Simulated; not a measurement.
# AlNH3 (quartet): PBE, BLYP, revPBE, r2SCAN over a scan of the distance Al1–H4 along a hydrogen transfer, cc-pVDZ

Aim: run AlNH3 (quartet) with these functionals over a scan of the distance Al1–H4 along a hydrogen transfer, and hold them against the top wave-function level at the same points.

Program: an electronic-structure code, Gaussian basis. Level of theory: cc-pVDZ, all electrons in the functionals. These are calculated values, not measurements.

To be run: PBE, BLYP, revPBE, r2SCAN, at 1.475 Å; 1.586 Å; 1.695 Å; 1.804 Å; 1.914 Å; 2.023 Å; 2.132 Å; 2.242 Å; 2.351 Å.

13 further runs of the same task are left out: 9 for a known fault of the program, 4 that didn't finish.

### 1 The geometry

The geometry derives from fragments relaxed apart (PBE0/def2-TZVP) and kept rigid, so it is no stationary point. A hydrogen atom is moved between rigid fragments.

5 atoms, charge 0, spin multiplicity 4.

Atoms are counted from 1 here; the program's logs count them from 0.

Bond lengths: Al1–H2 1.586 Å, Al1–H3 1.586 Å, Al1–H4 1.586 Å. Angles: H2–Al1–H3 120.0°, H2–Al1–H4 120.0°, H3–Al1–H4 120.0°.

No dispersion term is added.

The geometry shown and the zero of energy belong to the point 1.586 Å. The yardstick, UCCSDT(Q), and other wave-function levels (R restricted, U unrestricted, valence and pair active spaces) come from earlier runs.

### 2 PBE, 1.475 Å

File in.yaml:

```yaml
crystal:
  periodic: [false, false, false]
  atoms:
    - {symbol: Al, position_ang: [-1.076637, 0.000000, 0.000000]}
    - {symbol: H, position_ang: [-1.869560, 1.373384, 0.000000]}
    - {symbol: H, position_ang: [-1.869560, -1.373384, 0.000000]}
    - {symbol: H, position_ang: [0.398363, 0.000000, 0.000000]}
    - {symbol: N, position_ang: [2.314363, 0.000000, 0.000000]}
basis:
  gaussian: {orbitals: cc-pVDZ}
magnetization: {spin_polarized: true, initial_magnetization: 3}
hamiltonian: {xc: {name: PBE}}
output: {orbitals: {seedname: orbitals}}
```

The run is started by

```sh
> dft run in.yaml --threads 1 --pin off --events-out ev --progress --plain --max-ram 2393MiB
```

Log:

```text
Functional definition: PBE
  name "PBE"
  cite "Perdew, Burke & Ernzerhof, Phys. Rev. Lett. 77, 3865 (1996) doi:10.1103/PhysRevLett.77.3865"
  parent pbe
  parameter kappa = 0.804
  parameter beta = 0.06672455060314922
  exchange = pbe_x(kappa = kappa, mu = beta*pi^2/3)
  correlation = pbe_c(beta = beta)
625 factors; their error is unknown
mean field evaluation 1: about -8122.8674 eV, gradient 1.1e1 eV
mean field evaluation 2: about -8123.6192 eV, gradient 6.2e0 eV
mean field evaluation 4: about -8123.9002 eV, gradient 2.7e-1 eV
mean field evaluation 8: about -8123.8711 eV, gradient 4.6e-3 eV
mean field -8123.87108826 eV, -298.5467559360 hartree, gradient 4.8e-5 eV, S^2 3.752319; 0 other end points of the search recorded, 0 dependent functions left out
reference -8123.87112641 eV, -298.5467573381 hartree; 13, 10 occupied and 34, 37 virtual orbitals, 625 factors
Total energy: -8123.87112641 eV, -298.5467573381 hartree
```

It took 0.93 s on 1 thread of Arm Neoverse V2, shared host.

From the report: ⟨S²⟩ of the determinant 3.752 (pure quartet: 3.75).

### 3 PBE, 1.586 Å

File in.yaml:

```yaml
crystal:
  periodic: [false, false, false]
  atoms:
    - {symbol: Al, position_ang: [-1.079175, 0.000000, 0.000000]}
    - {symbol: H, position_ang: [-1.872099, 1.373384, 0.000000]}
    - {symbol: H, position_ang: [-1.872099, -1.373384, 0.000000]}
    - {symbol: H, position_ang: [0.506672, 0.000000, 0.000000]}
    - {symbol: N, position_ang: [2.311825, 0.000000, 0.000000]}
basis:
  gaussian: {orbitals: cc-pVDZ}
magnetization: {spin_polarized: true, initial_magnetization: 3}
hamiltonian: {xc: {name: PBE}}
output: {orbitals: {seedname: orbitals}}
```

The command is unchanged.

Log, shortened:

```text
Functional definition: PBE
  name "PBE"
  cite "Perdew, Burke & Ernzerhof, Phys. Rev. Lett. 77, 3865 (1996) doi:10.1103/PhysRevLett.77.3865"
  parent pbe
[...]
625 factors; their error is unknown
[...]
mean field -8124.00056015 eV, -298.5515139402 hartree, gradient 8.1e-6 eV, S^2 3.753087; 0 other end points of the search recorded, 0 dependent functions left out
reference -8124.00059832 eV, -298.5515153430 hartree; 13, 10 occupied and 34, 37 virtual orbitals, 625 factors
Total energy: -8124.00059832 eV, -298.5515153430 hartree
```

It took 0.81 s on 1 thread of Arm Neoverse V2, shared host.

From the report: ⟨S²⟩ of the determinant 3.753 (pure quartet: 3.75).

### 4 PBE, 1.695 Å

File in.yaml:

```yaml
crystal:
  periodic: [false, false, false]
  atoms:
    - {symbol: Al, position_ang: [-1.081675, 0.000000, 0.000000]}
    - {symbol: H, position_ang: [-1.874599, 1.373384, 0.000000]}
    - {symbol: H, position_ang: [-1.874599, -1.373384, 0.000000]}
    - {symbol: H, position_ang: [0.613325, 0.000000, 0.000000]}
    - {symbol: N, position_ang: [2.309325, 0.000000, 0.000000]}
basis:
  gaussian: {orbitals: cc-pVDZ}
magnetization: {spin_polarized: true, initial_magnetization: 3}
hamiltonian: {xc: {name: PBE}}
output: {orbitals: {seedname: orbitals}}
```

The command is unchanged.

Log, shortened:

```text
Functional definition: PBE
  name "PBE"
  cite "Perdew, Burke & Ernzerhof, Phys. Rev. Lett. 77, 3865 (1996) doi:10.1103/PhysRevLett.77.3865"
  parent pbe
[...]
625 factors; their error is unknown
[...]
mean field -8123.99974024 eV, -298.5514838091 hartree, gradient 6.2e-5 eV, S^2 3.754522; 0 other end points of the search recorded, 0 dependent functions left out
reference -8123.99977835 eV, -298.5514852095 hartree; 13, 10 occupied and 34, 37 virtual orbitals, 625 factors
Total energy: -8123.99977835 eV, -298.5514852095 hartree
```

Run time: 0.87 s. Hardware: 1 thread of Arm Neoverse V2, shared host.

From the report: ⟨S²⟩ of the determinant 3.755 (pure quartet: 3.75).

From 1.586 Å: +0.1 kJ/mol.

### 5 PBE, 1.804 Å

File in.yaml:

```yaml
crystal:
  periodic: [false, false, false]
  atoms:
    - {symbol: Al, position_ang: [-1.084171, 0.000000, 0.000000]}
    - {symbol: H, position_ang: [-1.877095, 1.373384, 0.000000]}
    - {symbol: H, position_ang: [-1.877095, -1.373384, 0.000000]}
    - {symbol: H, position_ang: [0.719829, 0.000000, 0.000000]}
    - {symbol: N, position_ang: [2.306829, 0.000000, 0.000000]}
basis:
  gaussian: {orbitals: cc-pVDZ}
magnetization: {spin_polarized: true, initial_magnetization: 3}
hamiltonian: {xc: {name: PBE}}
output: {orbitals: {seedname: orbitals}}
```

Launched as before.

Log, shortened:

```text
Functional definition: PBE
  name "PBE"
  cite "Perdew, Burke & Ernzerhof, Phys. Rev. Lett. 77, 3865 (1996) doi:10.1103/PhysRevLett.77.3865"
  parent pbe
[...]
625 factors; their error is unknown
[...]
mean field -8123.95363674 eV, -298.5497895367 hartree, gradient 2.0e-5 eV, S^2 3.756675; 0 other end points of the search recorded, 0 dependent functions left out
reference -8123.95367476 eV, -298.5497909339 hartree; 13, 10 occupied and 34, 37 virtual orbitals, 625 factors
Total energy: -8123.95367476 eV, -298.5497909339 hartree
```

It took 0.87 s on 1 thread of Arm Neoverse V2, shared host.

From the report: ⟨S²⟩ of the determinant 3.757 (pure quartet: 3.75).

From 1.586 Å: +4.5 kJ/mol.

### 6 PBE, 1.914 Å

File in.yaml:

```yaml
crystal:
  periodic: [false, false, false]
  atoms:
    - {symbol: Al, position_ang: [-1.086690, 0.000000, 0.000000]}
    - {symbol: H, position_ang: [-1.879614, 1.373384, 0.000000]}
    - {symbol: H, position_ang: [-1.879614, -1.373384, 0.000000]}
    - {symbol: H, position_ang: [0.827310, 0.000000, 0.000000]}
    - {symbol: N, position_ang: [2.304310, 0.000000, 0.000000]}
basis:
  gaussian: {orbitals: cc-pVDZ}
magnetization: {spin_polarized: true, initial_magnetization: 3}
hamiltonian: {xc: {name: PBE}}
output: {orbitals: {seedname: orbitals}}
```

The command is unchanged.

Log, shortened:

```text
Functional definition: PBE
  name "PBE"
  cite "Perdew, Burke & Ernzerhof, Phys. Rev. Lett. 77, 3865 (1996) doi:10.1103/PhysRevLett.77.3865"
  parent pbe
[...]
625 factors; their error is unknown
[...]
mean field -8123.93247008 eV, -298.5490116763 hartree, gradient 2.3e-5 eV, S^2 3.758703; 0 other end points of the search recorded, 0 dependent functions left out
reference -8123.93250811 eV, -298.5490130737 hartree; 13, 10 occupied and 34, 37 virtual orbitals, 625 factors
Total energy: -8123.93250811 eV, -298.5490130737 hartree
```

Wall time 0.84 s (1 thread of Arm Neoverse V2, shared host).

From the report: ⟨S²⟩ of the determinant 3.759 (pure quartet: 3.75).

From 1.586 Å: +6.6 kJ/mol.

### 7 PBE, 2.023 Å

File in.yaml:

```yaml
crystal:
  periodic: [false, false, false]
  atoms:
    - {symbol: Al, position_ang: [-1.089187, 0.000000, 0.000000]}
    - {symbol: H, position_ang: [-1.882110, 1.373384, 0.000000]}
    - {symbol: H, position_ang: [-1.882110, -1.373384, 0.000000]}
    - {symbol: H, position_ang: [0.933813, 0.000000, 0.000000]}
    - {symbol: N, position_ang: [2.301813, 0.000000, 0.000000]}
basis:
  gaussian: {orbitals: cc-pVDZ}
magnetization: {spin_polarized: true, initial_magnetization: 3}
hamiltonian: {xc: {name: PBE}}
output: {orbitals: {seedname: orbitals}}
```

The command is unchanged.

Log, shortened:

```text
Functional definition: PBE
  name "PBE"
  cite "Perdew, Burke & Ernzerhof, Phys. Rev. Lett. 77, 3865 (1996) doi:10.1103/PhysRevLett.77.3865"
  parent pbe
[...]
625 factors; their error is unknown
[...]
mean field -8123.98421021 eV, -298.5509130909 hartree, gradient 2.4e-5 eV, S^2 3.759079; 3 other end points of the search recorded, 0 dependent functions left out
reference -8123.98424840 eV, -298.5509144944 hartree; 13, 10 occupied and 34, 37 virtual orbitals, 625 factors
Total energy: -8123.98424840 eV, -298.5509144944 hartree
```

It took 1.8 s on 1 thread of Arm Neoverse V2, shared host.

From the report: ⟨S²⟩ of the determinant 3.759 (pure quartet: 3.75).

From 1.586 Å: +1.6 kJ/mol.

### 8 PBE, 2.132 Å

File in.yaml:

```yaml
crystal:
  periodic: [false, false, false]
  atoms:
    - {symbol: Al, position_ang: [-1.091683, 0.000000, 0.000000]}
    - {symbol: H, position_ang: [-1.884607, 1.373384, 0.000000]}
    - {symbol: H, position_ang: [-1.884607, -1.373384, 0.000000]}
    - {symbol: H, position_ang: [1.040317, 0.000000, 0.000000]}
    - {symbol: N, position_ang: [2.299317, 0.000000, 0.000000]}
basis:
  gaussian: {orbitals: cc-pVDZ}
magnetization: {spin_polarized: true, initial_magnetization: 3}
hamiltonian: {xc: {name: PBE}}
output: {orbitals: {seedname: orbitals}}
```

Same command.

Log, shortened:

```text
Functional definition: PBE
  name "PBE"
  cite "Perdew, Burke & Ernzerhof, Phys. Rev. Lett. 77, 3865 (1996) doi:10.1103/PhysRevLett.77.3865"
  parent pbe
[...]
625 factors; their error is unknown
[...]
mean field -8124.10818196 eV, -298.5554689687 hartree, gradient 3.2e-5 eV, S^2 3.757767; 0 other end points of the search recorded, 0 dependent functions left out
reference -8124.10822042 eV, -298.5554703822 hartree; 13, 10 occupied and 34, 37 virtual orbitals, 625 factors
Total energy: -8124.10822042 eV, -298.5554703822 hartree
```

Wall time 0.9 s (1 thread of Arm Neoverse V2, shared host).

From the report: ⟨S²⟩ of the determinant 3.758 (pure quartet: 3.75).

From 1.586 Å: -10.4 kJ/mol.

### 9 PBE, 2.242 Å

File in.yaml:

```yaml
crystal:
  periodic: [false, false, false]
  atoms:
    - {symbol: Al, position_ang: [-1.094202, 0.000000, 0.000000]}
    - {symbol: H, position_ang: [-1.887126, 1.373384, 0.000000]}
    - {symbol: H, position_ang: [-1.887126, -1.373384, 0.000000]}
    - {symbol: H, position_ang: [1.147798, 0.000000, 0.000000]}
    - {symbol: N, position_ang: [2.296798, 0.000000, 0.000000]}
basis:
  gaussian: {orbitals: cc-pVDZ}
magnetization: {spin_polarized: true, initial_magnetization: 3}
hamiltonian: {xc: {name: PBE}}
output: {orbitals: {seedname: orbitals}}
```

Same command.

Log, shortened:

```text
Functional definition: PBE
  name "PBE"
  cite "Perdew, Burke & Ernzerhof, Phys. Rev. Lett. 77, 3865 (1996) doi:10.1103/PhysRevLett.77.3865"
  parent pbe
[...]
625 factors; their error is unknown
[...]
mean field -8124.23704607 eV, -298.5602046373 hartree, gradient 2.4e-5 eV, S^2 3.756173; 0 other end points of the search recorded, 0 dependent functions left out
reference -8124.23708480 eV, -298.5602060605 hartree; 13, 10 occupied and 34, 37 virtual orbitals, 625 factors
Total energy: -8124.23708480 eV, -298.5602060605 hartree
```

It took 0.96 s on 1 thread of Arm Neoverse V2, shared host.

From the report: ⟨S²⟩ of the determinant 3.756 (pure quartet: 3.75).

From 1.586 Å: -22.8 kJ/mol.

### 10 PBE, 2.351 Å

File in.yaml:

```yaml
crystal:
  periodic: [false, false, false]
  atoms:
    - {symbol: Al, position_ang: [-1.096698, 0.000000, 0.000000]}
    - {symbol: H, position_ang: [-1.889622, 1.373384, 0.000000]}
    - {symbol: H, position_ang: [-1.889622, -1.373384, 0.000000]}
    - {symbol: H, position_ang: [1.254302, 0.000000, 0.000000]}
    - {symbol: N, position_ang: [2.294302, 0.000000, 0.000000]}
basis:
  gaussian: {orbitals: cc-pVDZ}
magnetization: {spin_polarized: true, initial_magnetization: 3}
hamiltonian: {xc: {name: PBE}}
output: {orbitals: {seedname: orbitals}}
```

The command is unchanged.

Log, shortened:

```text
Functional definition: PBE
  name "PBE"
  cite "Perdew, Burke & Ernzerhof, Phys. Rev. Lett. 77, 3865 (1996) doi:10.1103/PhysRevLett.77.3865"
  parent pbe
[...]
625 factors; their error is unknown
[...]
mean field -8124.21603181 eV, -298.5594323778 hartree, gradient 1.2e-5 eV, S^2 3.755153; 0 other end points of the search recorded, 0 dependent functions left out
reference -8124.21607074 eV, -298.5594338084 hartree; 13, 10 occupied and 34, 37 virtual orbitals, 625 factors
Total energy: -8124.21607074 eV, -298.5594338084 hartree
```

Wall time 1 s (1 thread of Arm Neoverse V2, shared host).

From the report: ⟨S²⟩ of the determinant 3.755 (pure quartet: 3.75).

From 1.586 Å: -20.8 kJ/mol.

### 11 BLYP, 1.475 Å

File in.yaml:

```yaml
crystal:
  periodic: [false, false, false]
  atoms:
    - {symbol: Al, position_ang: [-1.076637, 0.000000, 0.000000]}
    - {symbol: H, position_ang: [-1.869560, 1.373384, 0.000000]}
    - {symbol: H, position_ang: [-1.869560, -1.373384, 0.000000]}
    - {symbol: H, position_ang: [0.398363, 0.000000, 0.000000]}
    - {symbol: N, position_ang: [2.314363, 0.000000, 0.000000]}
basis:
  gaussian: {orbitals: cc-pVDZ}
magnetization: {spin_polarized: true, initial_magnetization: 3}
hamiltonian: {xc: {name: BLYP}}
```

Same command.

Log, shortened:

```text
Functional definition: BLYP
  name "BLYP"
  cite "Becke, Phys. Rev. A 38, 3098 (1988) doi:10.1103/PhysRevA.38.3098"
  cite "Lee, Yang & Parr, Phys. Rev. B 37, 785 (1988) doi:10.1103/PhysRevB.37.785"
[...]
625 factors; their error is unknown
[...]
mean field -8129.29175460 eV, -298.7459617497 hartree, gradient 1.2e-5 eV, S^2 3.752617; 0 other end points of the search recorded, 0 dependent functions left out
reference -8129.29205749 eV, -298.7459728808 hartree; 13, 10 occupied and 34, 37 virtual orbitals, 625 factors
Total energy: -8129.29205749 eV, -298.7459728808 hartree
```

It took 0.93 s on 1 thread of Arm Neoverse V2, shared host.

From the report: ⟨S²⟩ of the determinant 3.753 (pure quartet: 3.75).

### 12 BLYP, 1.586 Å

File in.yaml:

```yaml
crystal:
  periodic: [false, false, false]
  atoms:
    - {symbol: Al, position_ang: [-1.079175, 0.000000, 0.000000]}
    - {symbol: H, position_ang: [-1.872099, 1.373384, 0.000000]}
    - {symbol: H, position_ang: [-1.872099, -1.373384, 0.000000]}
    - {symbol: H, position_ang: [0.506672, 0.000000, 0.000000]}
    - {symbol: N, position_ang: [2.311825, 0.000000, 0.000000]}
basis:
  gaussian: {orbitals: cc-pVDZ}
magnetization: {spin_polarized: true, initial_magnetization: 3}
hamiltonian: {xc: {name: BLYP}}
```

Same command.

Log, shortened:

```text
Functional definition: BLYP
  name "BLYP"
  cite "Becke, Phys. Rev. A 38, 3098 (1988) doi:10.1103/PhysRevA.38.3098"
  cite "Lee, Yang & Parr, Phys. Rev. B 37, 785 (1988) doi:10.1103/PhysRevB.37.785"
[...]
625 factors; their error is unknown
[...]
mean field -8129.40344325 eV, -298.7500662320 hartree, gradient 1.4e-5 eV, S^2 3.753256; 0 other end points of the search recorded, 0 dependent functions left out
reference -8129.40374547 eV, -298.7500773383 hartree; 13, 10 occupied and 34, 37 virtual orbitals, 625 factors
Total energy: -8129.40374547 eV, -298.7500773383 hartree
```

Wall time 0.9 s (1 thread of Arm Neoverse V2, shared host).

From the report: ⟨S²⟩ of the determinant 3.753 (pure quartet: 3.75).

### 13 BLYP, 1.695 Å

File in.yaml:

```yaml
crystal:
  periodic: [false, false, false]
  atoms:
    - {symbol: Al, position_ang: [-1.081675, 0.000000, 0.000000]}
    - {symbol: H, position_ang: [-1.874599, 1.373384, 0.000000]}
    - {symbol: H, position_ang: [-1.874599, -1.373384, 0.000000]}
    - {symbol: H, position_ang: [0.613325, 0.000000, 0.000000]}
    - {symbol: N, position_ang: [2.309325, 0.000000, 0.000000]}
basis:
  gaussian: {orbitals: cc-pVDZ}
magnetization: {spin_polarized: true, initial_magnetization: 3}
hamiltonian: {xc: {name: BLYP}}
```

Launched as before.

Log, shortened:

```text
Functional definition: BLYP
  name "BLYP"
  cite "Becke, Phys. Rev. A 38, 3098 (1988) doi:10.1103/PhysRevA.38.3098"
  cite "Lee, Yang & Parr, Phys. Rev. B 37, 785 (1988) doi:10.1103/PhysRevB.37.785"
[...]
625 factors; their error is unknown
[...]
mean field -8129.38507888 eV, -298.7493913538 hartree, gradient 2.0e-5 eV, S^2 3.754483; 0 other end points of the search recorded, 0 dependent functions left out
reference -8129.38537986 eV, -298.7494024145 hartree; 13, 10 occupied and 34, 37 virtual orbitals, 625 factors
Total energy: -8129.38537986 eV, -298.7494024145 hartree
```

Run time: 0.93 s. Hardware: 1 thread of Arm Neoverse V2, shared host.

From the report: ⟨S²⟩ of the determinant 3.754 (pure quartet: 3.75).

From 1.586 Å: +1.8 kJ/mol.

### 14 BLYP, 1.804 Å

File in.yaml:

```yaml
crystal:
  periodic: [false, false, false]
  atoms:
    - {symbol: Al, position_ang: [-1.084171, 0.000000, 0.000000]}
    - {symbol: H, position_ang: [-1.877095, 1.373384, 0.000000]}
    - {symbol: H, position_ang: [-1.877095, -1.373384, 0.000000]}
    - {symbol: H, position_ang: [0.719829, 0.000000, 0.000000]}
    - {symbol: N, position_ang: [2.306829, 0.000000, 0.000000]}
basis:
  gaussian: {orbitals: cc-pVDZ}
magnetization: {spin_polarized: true, initial_magnetization: 3}
hamiltonian: {xc: {name: BLYP}}
```

Launched as before.

Log, shortened:

```text
Functional definition: BLYP
  name "BLYP"
  cite "Becke, Phys. Rev. A 38, 3098 (1988) doi:10.1103/PhysRevA.38.3098"
  cite "Lee, Yang & Parr, Phys. Rev. B 37, 785 (1988) doi:10.1103/PhysRevB.37.785"
[...]
625 factors; their error is unknown
[...]
mean field -8129.32031650 eV, -298.7470113803 hartree, gradient 3.1e-5 eV, S^2 3.756421; 0 other end points of the search recorded, 0 dependent functions left out
reference -8129.32061603 eV, -298.7470223876 hartree; 13, 10 occupied and 34, 37 virtual orbitals, 625 factors
Total energy: -8129.32061603 eV, -298.7470223876 hartree
```

Wall time 0.78 s (1 thread of Arm Neoverse V2, shared host).

From the report: ⟨S²⟩ of the determinant 3.756 (pure quartet: 3.75).

From 1.586 Å: +8.0 kJ/mol.

### 15 BLYP, 1.914 Å

File in.yaml:

```yaml
crystal:
  periodic: [false, false, false]
  atoms:
    - {symbol: Al, position_ang: [-1.086690, 0.000000, 0.000000]}
    - {symbol: H, position_ang: [-1.879614, 1.373384, 0.000000]}
    - {symbol: H, position_ang: [-1.879614, -1.373384, 0.000000]}
    - {symbol: H, position_ang: [0.827310, 0.000000, 0.000000]}
    - {symbol: N, position_ang: [2.304310, 0.000000, 0.000000]}
basis:
  gaussian: {orbitals: cc-pVDZ}
magnetization: {spin_polarized: true, initial_magnetization: 3}
hamiltonian: {xc: {name: BLYP}}
```

The command is unchanged.

Log, shortened:

```text
Functional definition: BLYP
  name "BLYP"
  cite "Becke, Phys. Rev. A 38, 3098 (1988) doi:10.1103/PhysRevA.38.3098"
  cite "Lee, Yang & Parr, Phys. Rev. B 37, 785 (1988) doi:10.1103/PhysRevB.37.785"
[...]
625 factors; their error is unknown
[...]
mean field -8129.27895904 eV, -298.7454915217 hartree, gradient 1.5e-5 eV, S^2 3.758408; 0 other end points of the search recorded, 0 dependent functions left out
reference -8129.27925754 eV, -298.7455024912 hartree; 13, 10 occupied and 34, 37 virtual orbitals, 625 factors
Total energy: -8129.27925754 eV, -298.7455024912 hartree
```

It took 0.96 s on 1 thread of Arm Neoverse V2, shared host.

From the report: ⟨S²⟩ of the determinant 3.758 (pure quartet: 3.75).

From 1.586 Å: +12.0 kJ/mol.

### 16 BLYP, 2.023 Å

File in.yaml:

```yaml
crystal:
  periodic: [false, false, false]
  atoms:
    - {symbol: Al, position_ang: [-1.089187, 0.000000, 0.000000]}
    - {symbol: H, position_ang: [-1.882110, 1.373384, 0.000000]}
    - {symbol: H, position_ang: [-1.882110, -1.373384, 0.000000]}
    - {symbol: H, position_ang: [0.933813, 0.000000, 0.000000]}
    - {symbol: N, position_ang: [2.301813, 0.000000, 0.000000]}
basis:
  gaussian: {orbitals: cc-pVDZ}
magnetization: {spin_polarized: true, initial_magnetization: 3}
hamiltonian: {xc: {name: BLYP}}
```

Launched as before.

Log, shortened:

```text
Functional definition: BLYP
  name "BLYP"
  cite "Becke, Phys. Rev. A 38, 3098 (1988) doi:10.1103/PhysRevA.38.3098"
  cite "Lee, Yang & Parr, Phys. Rev. B 37, 785 (1988) doi:10.1103/PhysRevB.37.785"
[...]
625 factors; their error is unknown
[...]
mean field -8129.31091767 eV, -298.7466659796 hartree, gradient 3.7e-5 eV, S^2 3.758963; 3 other end points of the search recorded, 0 dependent functions left out
reference -8129.31121604 eV, -298.7466769444 hartree; 13, 10 occupied and 34, 37 virtual orbitals, 625 factors
Total energy: -8129.31121604 eV, -298.7466769444 hartree
```

Wall time 1.9 s (1 thread of Arm Neoverse V2, shared host).

From the report: ⟨S²⟩ of the determinant 3.759 (pure quartet: 3.75).

From 1.586 Å: +8.9 kJ/mol.

### 17 BLYP, 2.132 Å

File in.yaml:

```yaml
crystal:
  periodic: [false, false, false]
  atoms:
    - {symbol: Al, position_ang: [-1.091683, 0.000000, 0.000000]}
    - {symbol: H, position_ang: [-1.884607, 1.373384, 0.000000]}
    - {symbol: H, position_ang: [-1.884607, -1.373384, 0.000000]}
    - {symbol: H, position_ang: [1.040317, 0.000000, 0.000000]}
    - {symbol: N, position_ang: [2.299317, 0.000000, 0.000000]}
basis:
  gaussian: {orbitals: cc-pVDZ}
magnetization: {spin_polarized: true, initial_magnetization: 3}
hamiltonian: {xc: {name: BLYP}}
```

The command is unchanged.

Log, shortened:

```text
Functional definition: BLYP
  name "BLYP"
  cite "Becke, Phys. Rev. A 38, 3098 (1988) doi:10.1103/PhysRevA.38.3098"
  cite "Lee, Yang & Parr, Phys. Rev. B 37, 785 (1988) doi:10.1103/PhysRevB.37.785"
[...]
625 factors; their error is unknown
[...]
mean field -8129.41817046 eV, -298.7506074470 hartree, gradient 4.5e-5 eV, S^2 3.757816; 0 other end points of the search recorded, 0 dependent functions left out
reference -8129.41846935 eV, -298.7506184309 hartree; 13, 10 occupied and 34, 37 virtual orbitals, 625 factors
Total energy: -8129.41846935 eV, -298.7506184309 hartree
```

Run time: 0.9 s. Hardware: 1 thread of Arm Neoverse V2, shared host.

From the report: ⟨S²⟩ of the determinant 3.758 (pure quartet: 3.75).

From 1.586 Å: -1.4 kJ/mol.

(Continued in part 2 of 3.)
